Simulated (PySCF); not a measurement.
**NH (imidogen), step by step**

Aim: a series of 20 runs (UPBE0-D4/def2-TZVP, UCCSD(T)/def2-TZVPP, URI-MP2/def2-QZVPP, UPBE-D4/def2-TZVPP, U-r2SCAN-D4/def2-TZVPP, UB3LYP-D4/def2-TZVPP, UPBE0-D4/def2-TZVPP, U-wB97M-V/def2-TZVPP, and more) of HN. The job is set up through a Python script.

The results are computed with PySCF 2.14.0.

**Experimental background.**

Q: What is the bond length?
A: The isotope-independent Born–Oppenheimer equilibrium distance is 103.606721 ± 0.000013 pm, derived from a Dunham analysis of rotational and ro-vibrational data for NH, ¹⁵NH, ND and ¹⁵ND [1].

Q: What are the rotational constants of ¹⁵ND?
A: Millimetre and submillimetre-wave spectroscopy of a discharge in ¹⁵N₂, D₂ and argon, in a cell cooled by liquid nitrogen, gives B₀ = 261083.4809 ± 0.0096 MHz and B₁ = 253597.797 ± 0.024 MHz, with 1σ statistical errors [1]. Zero-point motion places B₀ about 1.4 % below the equilibrium constant, as half the step from B₀ to B₁ shows.

Q: How large is the spin-spin splitting?
A: For ¹⁵ND in v = 0, the same spectra give the electron spin-spin parameter λ₀ = 27544.852 ± 0.022 MHz [1]; the zero-field splitting D is 2λ.

Q: What are the hyperfine constants?
A: In v = 0 of ¹⁵ND, the Fermi contact constants b_F are −26.519 ± 0.020 MHz for ¹⁵N and −10.062 ± 0.021 MHz for D, and the dipolar constants c are 95.154 ± 0.056 MHz and 14.236 ± 0.078 MHz [1]. The deuterium quadrupole coupling eQq is 0.271 ± 0.093 MHz [1], so its 1σ error is about a third of the value.

Q: Where does NH emit?
A: A peak at 336.0 nm in the optical emission of an Ar/H₂/N₂ hollow cathode discharge is attributed, with reference to earlier work, to the A ³Π–X ³Σ⁻ band [2]. It is the position of an emission band, not a vertical excitation energy.

Sources

[1] "The rotational spectrum of $^{15}$ND. Isotopic-independent Dunham-type analysis of the imidogen radical" (2018, arXiv:1811.02370)
[2] "Generation of Ammonia in a Pulsed Hollow Cathode Discharge Operated in an Ar/H2/N2 Gas Mixture Detected by Fourier Transform Infrared" (2024, doi:10.1021/acssuschemeng.4c08054)

The runs below aren't set against these values.

### Step 1. Starting point

NH has 2 atoms, charge 0, and is taken as a triplet. SMILES: `[NH]`. The bond length is the measured one. The run starts from this shape.

Bond lengths: N1–H2 1.036 Å.

### Step 2. A geometry optimisation at UPBE0-D4/def2-TZVP (density fitting with def2-universal-jkfit) (run 1)

File geometry.xyz:

```xyz
2
HN
N      0.000000     0.000000     0.000000
H      0.000000     0.000000     1.036210
```

File input.py:

```python
from pyscf import gto, dft
from pyscf.geomopt.geometric_solver import kernel as optimise

system = gto.Mole()
system.atom = 'geometry.xyz'
system.basis = 'def2-tzvp'
system.spin = 2
system.verbose = 3
system.max_memory = 1860
system.build()

mf = dft.UKS(system, xc='pbe0')
mf = mf.density_fit(auxbasis='def2-universal-jkfit')
mf.conv_tol = 1e-09
mf.grids.level = 4
mf.disp = 'd4'
mf.max_cycle = 100
converged, mol_eq = optimise(mf, maxsteps=100)
print('converged:', converged)
print(mol_eq.tostring())

mf.reset(mol_eq)
system = mol_eq
mf.kernel()
e_final = mf.e_tot
print(f'total energy: {e_final:.8f} hartree')
```

The run is started by

```bash
$ OMP_NUM_THREADS=1 python input.py
```

The program printed:

```text
maxiter                   100
----------------------------------------------------------
Custom engine selected.
Bonds will be generated from interatomic distances less than 1.20 times sum of covalent radii
6 internal coordinates being used (instead of 6 Cartesians)
Internal coordinate system (atoms numbered from 1):
Distance 1-2
Translation-X 1-2
Translation-Y 1-2
Translation-Z 1-2
Rotation-A 1-2
Rotation-B 1-2
Rotation-C 1-2
> ===== Optimization Info: ====
> Job type: Energy minimization
> Maximum number of optimization cycles: 100
> Initial / maximum trust radius (Angstrom): 0.100 / 0.300
> Convergence Criteria:
> Will converge when all 5 criteria are reached:
>  |Delta-E| < 1.00e-06
>  RMS-Grad  < 3.00e-04
>  Max-Grad  < 4.50e-04
>  RMS-Disp  < 1.20e-03
>  Max-Disp  < 1.80e-03
> === End Optimization Info ===

Geometry optimization cycle 1
Cartesian coordinates (Angstrom)
 Atom        New coordinates             dX        dY        dZ
   N   0.000000   0.000000   0.000000    0.000000  0.000000  0.000000
   H   0.000000   0.000000   1.036210    0.000000  0.000000  0.000000

WARN: Mole.unit (angstrom) is changed to Bohr

WARN: HOMO -0.23113728407458 >= LUMO -0.231137284074579

converged SCF energy = -55.1793130988704  <S^2> = 2.0062224  2S+1 = 3.0041454
--------------- DFUKS_Scanner gradients ---------------
         x                y                z
0 N     0.0000000000    -0.0000000000     0.0025487488
1 H    -0.0000000000    -0.0000000000    -0.0025488754
----------------------------------------------
cycle 1: E = -55.1793130989  dE = -55.1793  norm(grad) = 0.00360456
Step    0 : Gradient = 2.549e-03/2.549e-03 (rms/max) Energy = -55.1793130989
Hessian Eigenvalues: 5.00000e-02 5.00000e-02 5.00000e-02 ... 5.00000e-02 5.00000e-02 4.18493e-01

Geometry optimization cycle 2
Cartesian coordinates (Angstrom)
 Atom        New coordinates             dX        dY        dZ
   N  -0.000000   0.000000  -0.001610   -0.000000  0.000000 -0.001610
   H   0.000000   0.000000   1.037823    0.000000  0.000000  0.001613
converged SCF energy = -55.1793213374505  <S^2> = 2.0062498  2S+1 = 3.0041636
--------------- DFUKS_Scanner gradients ---------------
         x                y                z
0 N     0.0000000000     0.0000000000     0.0001649852
1 H     0.0000000000    -0.0000000000    -0.0001650582
----------------------------------------------
cycle 2: E = -55.1793213375  dE = -8.23858e-06  norm(grad) = 0.000233376
Step    1 : Displace = 1.611e-03/1.611e-03 (rms/max) Trust = 1.000e-01 (=) Grad = 1.650e-04/1.651e-04 (rms/max) E (change) = -55.1793213375 (-8.239e-06) Quality = 1.061
Hessian Eigenvalues: 5.00000e-02 5.00000e-02 5.00000e-02 ... 5.00000e-02 5.00000e-02 3.91398e-01

Geometry optimization cycle 3
Cartesian coordinates (Angstrom)
 Atom        New coordinates             dX        dY        dZ
   N  -0.000000   0.000000  -0.001721   -0.000000 -0.000000 -0.000111
   H   0.000000   0.000000   1.037935   -0.000000  0.000000  0.000112
converged SCF energy = -55.1793213725446  <S^2> = 2.0062518  2S+1 = 3.004165
--------------- DFUKS_Scanner gradients ---------------
         x                y                z
0 N    -0.0000000000    -0.0000000000     0.0000015861
1 H     0.0000000000     0.0000000000    -0.0000016548
----------------------------------------------
cycle 3: E = -55.1793213725  dE = -3.50942e-08  norm(grad) = 2.29219e-06
Step    2 : Displace = 1.116e-04/1.116e-04 (rms/max) Trust = 1.414e-01 (+) Grad = 1.621e-06/1.655e-06 (rms/max) E (change) = -55.1793213725 (-3.509e-08) Quality = 1.009
Hessian Eigenvalues: 5.00000e-02 5.00000e-02 5.00000e-02 ... 5.00000e-02 5.00000e-02 3.91398e-01
Converged! =D

converged: True
N          -0.00000000        0.00000000       -0.00172085
H           0.00000000        0.00000000        1.03793519

WARN: HOMO -0.230830726908342 >= LUMO -0.230830726908347

converged SCF energy = -55.1793213725636  <S^2> = 2.0062519  2S+1 = 3.004165
total energy: -55.17932137 hartree
```

It took 8.4 s on 1 thread of Arm Neoverse V1, shared host; peak memory 0.33 GiB.

Step by step:

```
step  energy from the first frame kept (eV)  largest force (eV/Å)
   0                                 0.0000                0.1311
   1                                -0.0002                0.0085
   2                                -0.0002                0.0001
```

After the run. Bond lengths: N1–H2 1.040 Å.

### Step 3. Vibrational wavenumbers at UPBE0-D4/def2-TZVP (density fitting with def2-universal-jkfit) (run 2)

File geometry.xyz:

```xyz
2
HN
N      0.000000     0.000000    -0.519828
H      0.000000     0.000000     0.519828
```

File run.py:

```python
# imidogen
import numpy
from pyscf import gto, dft, symm
from pyscf.hessian import thermo

mol = gto.M(
    atom='geometry.xyz',
    basis='def2-tzvp',
    max_memory=1860,
    spin=2,
    verbose=3,
)

myscf = dft.UKS(mol, xc='pbe0')
myscf = myscf.density_fit(auxbasis='def2-universal-jkfit')
myscf.conv_tol = 1e-09
myscf.disp = 'd4'
myscf.max_cycle = 100
myscf.grids.level = 4
myscf.kernel()

etot = myscf.e_tot
print(f'total energy: {etot:.8f} hartree')
hess = myscf.Hessian().kernel()
modes = thermo.harmonic_analysis(mol, hess)
print('frequencies (1/cm)', numpy.round(modes['freq_wavenumber'], 1))
symm.geom.TOLERANCE = 1e-3  # for the symmetry number
th = thermo.thermo(myscf, modes['freq_au'], 298.15, 101325)
thermo.dump_thermo(mol, th)
```

The run is started by

```bash
$ OMP_NUM_THREADS=1 python run.py
```

The program printed:

```text
WARN: HOMO -0.230830730533536 >= LUMO -0.230830730533583

converged SCF energy = -55.1793213725634  <S^2> = 2.0062519  2S+1 = 3.004165
total energy: -55.17932137 hartree

WARN: DFTD4 does not support analytical Hessian, using finite difference.

WARN: Mole.unit (angstrom) is changed to Bohr

frequencies (1/cm) [3297.2]
temperature 298.1500 [K]
pressure 101325.00 [Pa]
Rotational constants [GHz] inf 497.23026 497.23026
Symmetry number 1
Zero-point energy (ZPE) 0.00751 [Eh]   19721.363 [J/mol]
                           tot       elec      trans        rot        vib
Entropy [J/mol/K]       180.977      9.134    142.532     29.311      0.000
Cv [J/mol/K]             20.786      0.000     12.472      8.314      0.000
Cp [J/mol/K]             29.101      0.000     20.786      8.314      0.000
Internal energy [J/mol]                      3718.434   2478.956  19721.368
Internal energy [Eh]   -55.16945  -55.17932
Enthalpy [J/mol]                             6197.391   2478.956  19721.368
Enthalpy [Eh]          -55.16851
Gibbs free energy [J/mol]                  -36298.600  -6259.997  19721.363
Gibbs free energy [Eh] -55.18906
```

It took 13 s on 1 thread of Arm Neoverse V1, shared host; peak memory 0.5 GiB.

Runs 3 to 11 aren't shown in full; the table further down has their settings and results.

### Step 4. The energy at UM06-2X/def2-TZVPP (run 12)

File calc.py:

```python
from pyscf import gto, dft

mol = gto.Mole()
mol.atom = 'N -0.000000 0.000000 -0.001721; H 0.000000 0.000000 1.037935'
mol.spin = 2
mol.verbose = 3
mol.max_memory = 1860
mol.charge = 0
mol.basis = 'def2-tzvpp'
mol.build()

mf = dft.UKS(mol, xc='m06-2x')
mf.grids.level = 5
mf.conv_tol = 1e-10
mf.kernel()
if not mf.converged:
    mf = mf.newton().run(mf.mo_coeff, mf.mo_occ)

e_tot = mf.e_tot
print(f'total energy: {e_tot:.8f} hartree')
```

The run is started by

```bash
$ OMP_NUM_THREADS=1 python calc.py
```

The program printed:

```text
WARN: HOMO -0.226488312394591 >= LUMO -0.226488312394623

converged SCF energy = -55.217379833748  <S^2> = 2.0069594  2S+1 = 3.004636
total energy: -55.21737983 hartree
```

Wall time 6.3 s (1 thread of Arm Neoverse V1, shared host); peak memory 0.27 GiB.

Runs 13 to 19 aren't shown in full; the table further down has their settings and results.

### Step 5. The doublet cation: the energy at UB3LYP/6-31G(d) (spherical functions) (run 20)

File job.py:

```python
from pyscf import gto, dft

mol = gto.M(
    atom='''
N      0.000000     0.000000    -0.003252
H      0.000000     0.000000     1.961413
''',
    spin=1,
    max_memory=1860,
    charge=1,
    unit='bohr',
    basis='6-31g*',
    verbose=3,
)

calc0 = dft.UKS(mol)
calc0.xc = 'b3lyp'
calc0.conv_tol = 1e-10
calc0.grids.level = 5
calc0.kernel()
if not calc0.converged:
    calc0 = calc0.newton().run(calc0.mo_coeff, calc0.mo_occ)

e_final = calc0.e_tot
print(f'total energy: {e_final:.8f} hartree')
```

The run is started by

```bash
$ OMP_NUM_THREADS=1 python job.py
```

The program printed:

```text
WARN: HOMO -0.22932722475335 >= LUMO -0.229327224753349

converged SCF energy = -54.7180343894492  <S^2> = 0.75208086  2S+1 = 2.0020798
total energy: -54.71803439 hartree
```

Wall time 1.9 s (1 thread of Arm Neoverse V1, shared host); peak memory 0.17 GiB.

### Step 6. Overview of the runs

```
run                                                           level         task  optimizer  partner  energy (Eh)  dipole moment (D) of the reference  HOMO energy (eV)  LUMO energy (eV)  wall time
  1  UPBE0-D4/def2-TZVP (density fitting with def2-universal-jkfit)     optimise  geomeTRIC     base   -55.179321                                1.60             -9.71             -2.40      8.4 s
  2  UPBE0-D4/def2-TZVP (density fitting with def2-universal-jkfit)  frequencies          –     base   -55.179321                                1.60             -9.71             -2.40       13 s
  3                                             UCCSD(T)/def2-TZVPP       energy          –     base   -55.142499                                1.67            -13.78              3.28      2.8 s
  4  URI-MP2/def2-QZVPP (density fitting with def2-universal-jkfit)       energy          –     base   -55.133402                                1.65            -13.82              2.82        1 s
  5                                              UPBE-D4/def2-TZVPP       energy          –     base   -55.172180                                1.53             -7.82             -4.17      2.9 s
  6                                          U-r2SCAN-D4/def2-TZVPP       energy          –     base   -55.214638                                1.57             -8.46             -3.31      6.9 s
  7                                            UB3LYP-D4/def2-TZVPP       energy          –     base   -55.245898                                1.57             -9.29             -3.14      3.6 s
  8                                             UPBE0-D4/def2-TZVPP       energy          –     base   -55.180094                                1.58             -9.71             -2.42      3.3 s
  9                                            U-wB97M-V/def2-TZVPP       energy          –     base   -55.221971                                1.58            -11.94             -0.27      9.3 s
 10                                              UB2PLYP/def2-TZVPP       energy          –     base   -55.202045                                1.61            -11.52             -0.45        3 s
 11                                               USVWN5/def2-TZVPP       energy          –     base   -54.762420                                1.59             -7.89             -4.74      2.5 s
 12                                              UM06-2X/def2-TZVPP       energy          –     base   -55.217380                                1.58            -11.22             -1.46      6.3 s
 13                             UB3LYP/6-31G* (spherical functions)       energy          –     base   -55.217438                                1.60             -8.96             -2.57      1.8 s
 14                                                      UHF/STO-3G       energy          –     base   -54.262181                                1.31            -11.25              9.31      0.6 s
 15                                             UCCSD(T)/def2-TZVPP       energy          –   cation   -54.650315                                   –            -27.40            -11.15      2.5 s
 16                                              UPBE-D4/def2-TZVPP       energy          –   cation   -54.666594                                   –            -20.46            -19.70      9.3 s
 17                                            UB3LYP-D4/def2-TZVPP       energy          –   cation   -54.742678                                   –            -22.19            -18.08      3.3 s
 18                                             UPBE0-D4/def2-TZVPP       energy          –   cation   -54.675627                                   –            -22.57            -17.69      3.3 s
 19                                            U-wB97M-V/def2-TZVPP       energy          –   cation   -54.727153                                   –            -24.70            -14.93      8.1 s
 20                             UB3LYP/6-31G* (spherical functions)       energy          –   cation   -54.718034                                   –            -22.20            -18.12      1.9 s
```

### Step 7. Outcome

```
                                                                quantity         value
                                    doublet cation, run 20: total energy  -54.71803 Eh
              doublet cation, run 20: HOMO energy (highest over α and β)     -22.20 eV
               doublet cation, run 20: LUMO energy (lowest over α and β)     -18.12 eV
                                            doublet cation, run 20: ⟨S²⟩         0.752
 vertical ionisation energy (to the doublet cation), UCCSD(T)/def2-TZVPP     13.393 eV
  vertical ionisation energy (to the doublet cation), UPBE-D4/def2-TZVPP     13.758 eV
vertical ionisation energy (to the doublet cation), UB3LYP-D4/def2-TZVPP     13.693 eV
 vertical ionisation energy (to the doublet cation), UPBE0-D4/def2-TZVPP     13.727 eV
vertical ionisation energy (to the doublet cation), U-wB97M-V/def2-TZVPP     13.465 eV
       vertical ionisation energy (to the doublet cation), UB3LYP/6-31G*     13.589 eV
```

What this shows: At UCCSD(T)/def2-TZVPP: the vertical ionisation energy comes to 13.39 eV (309 kcal/mol). At UPBE-D4/def2-TZVPP: the vertical ionisation energy comes to 13.76 eV (317 kcal/mol). At UB3LYP-D4/def2-TZVPP: the vertical ionisation energy comes to 13.69 eV (316 kcal/mol). At UPBE0-D4/def2-TZVPP: the vertical ionisation energy comes to 13.73 eV (1324 kJ/mol). At U-wB97M-V/def2-TZVPP: removing an electron at fixed nuclei costs 13.46 eV (1299 kJ/mol). At UB3LYP/6-31G*: the vertical ionisation energy comes to 13.59 eV (1311 kJ/mol). Totals of different functionals can't be ranked against each other. In run 14 the basis is minimal, so the values are rough. All runs together took 94 s, the longest 13 s.
